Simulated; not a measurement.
## Structure relaxation of Tl2Pd

All numbers below come from DFT PBE, scalar-relativistic, plane waves, PAW.

The start is a database structure of Tl2Pd, space group I4/mcm (No. 140).

Input of the last, converged step (default PAW datasets):

```yaml
crystal:
  lattice:
    - [-3.3467543579, 3.3467543579, 3.1365456278]
    - [3.3467543579, -3.3467543579, 3.1365456278]
    - [3.3467543579, 3.3467543579, -3.1365456278]
  atoms:
    - { symbol: Tl, position: [0.6675660475, 0.1675660475, 0.8351320951] }
    - { symbol: Tl, position: [0.1675660475, 0.3324339525, 0.5] }
    - { symbol: Tl, position: [0.3324339525, 0.8324339525, 0.1648679049] }
    - { symbol: Tl, position: [0.8324339525, 0.6675660475, 0.5] }
    - { symbol: Pd, position: [0.25, 0.25, 0.0] }
    - { symbol: Pd, position: [0.75, 0.75, 0.0] }
basis:
  ecutwfc: 420
kpoints:
  mp_grid: { grid: [8, 8, 8] }
hamiltonian:
  xc: pbe
scf:
  occupations: { method: gaussian, width: 0.1 }
output:
  forces: true
  stress: true
  eigenvalues: true
  write_density: true
  write_potential: true
  elf: true
  volumetric_format: npy
relax:
  adjacent_minimum: "off"
  f_tol: 0.01
  max_steps: 80
  cell: { stress_tol: 0.05 }
```

Launched as:

```bash
dft run input.yaml --threads 1 --pin off --max-ram 2560MiB --backend cpu --events-out ev --progress --plain --runs-dir out
```

The run took 2.9 min on 1 thread of Arm Neoverse V2 (shared host), peak memory 0.59 GiB.

The program printed at the end:

```
SCF converged after 6 iterations
Free energy (F): -59723.118820 eV
Harris-Foulkes:  -59723.118820 eV  (|F-HF|=0.00e0)
Internal energy: -59723.108503 eV  (E = F + TS)
E sigma→0 (E₀):  -59723.113661 eV
Entropy (-TS):   -0.010317 eV (-1.720 meV/atom)
Fermi energy:    12.831270 eV
--- Per-component energies (eV) ---
  E_band       = -374.402093
  E_kinetic    = 2369.522776
  E_local      = -8585.827842  (includes V_loc(G=0)·N_el)
  E_nonlocal   = 1704.849488
  E_hartree    = 3444.914213
  E_xc         = -1257.978829
  E_vxc        = -989.495572  (∫ρ·V_xc dr)
  E_paw        = -48165.796986  (= ΣΔE_a)
  E_vpaw       = -1763.279848  (= ΣTr[D̂ρ^β])
  E_aug_tail   = 0.000532  (compensation charges beyond the density's cutoff)
  E_ewald      = -9232.791854
  E_smearing   = -0.010317  (= −TS)
  E_closure    =  0.000000  (closes the sum)
  Σ components = -59723.118820   (vs F -59723.118820, Δ=0.00e0)
--- Forces (eV/Å), atoms counted from 1 ---
  atom   1  Tl    -0.00009663    -0.00009663     0.00000000
  atom   2  Tl     0.00009663    -0.00009663     0.00000000
  atom   3  Tl     0.00009663     0.00009663     0.00000000
  atom   4  Tl    -0.00009663     0.00009663     0.00000000
  atom   5  Pd     0.00000000     0.00000000     0.00000000
  atom   6  Pd     0.00000000     0.00000000     0.00000000
  max |Σ_I F_I| component: 1.47e-17 eV/Å
--- Stress (GPa, compression-positive) ---
       -0.009063       0.000000       0.000000
        0.000000      -0.009063       0.000000
        0.000000       0.000000      -0.014779
  P = ⅓ Tr σ = -0.0110 GPa (-0.110 kbar)
--- Relaxed structure (6 steps of the walk, 6 accepted, 1 SCFs on fresh bases) ---
  F+E_penalty+E_count = -59723.11882001 eV   max|allowed force component| = 9.663e-5 eV/Å   (the final SCF, on the basis selected at the relaxed cell)
  cell:  # Å, volume = 139.9072 Å³
    - [-3.451084, 3.451084, 2.936764]
    - [3.451084, -3.451084, 2.936764]
    - [3.451084, 3.451084, -2.936764]
  atoms:
    - { symbol: Tl, position: [0.666378, 0.166378, 0.832755] }
    - { symbol: Tl, position: [0.166378, 0.333622, 0.500000] }
    - { symbol: Tl, position: [0.333622, 0.833622, 0.167245] }
    - { symbol: Tl, position: [0.833622, 0.666378, 0.500000] }
    - { symbol: Pd, position: [0.250000, 0.250000, 0.000000] }
    - { symbol: Pd, position: [0.750000, 0.750000, 0.000000] }
```

Absolute energies hang on the potentials; compare differences alone.

The result has space group I4/mcm (No. 140). Tl has 4 Pd at 2.96 Å, 3 Tl at 3.25–3.36 Å and 8 Tl at 3.64–3.73 Å; Pd has 2 Pd at 2.94 Å and 8 Tl at 2.96 Å.

Against the elements it lies at -0.13 eV/atom. Energies over the elements count from the elements' standard structures at the same level, with no empirical corrections.

For metals, differences of a few meV/atom aren't resolved. Spin–orbit coupling is left out.

Symmetry constrained the relaxation, so the result can be a saddle point.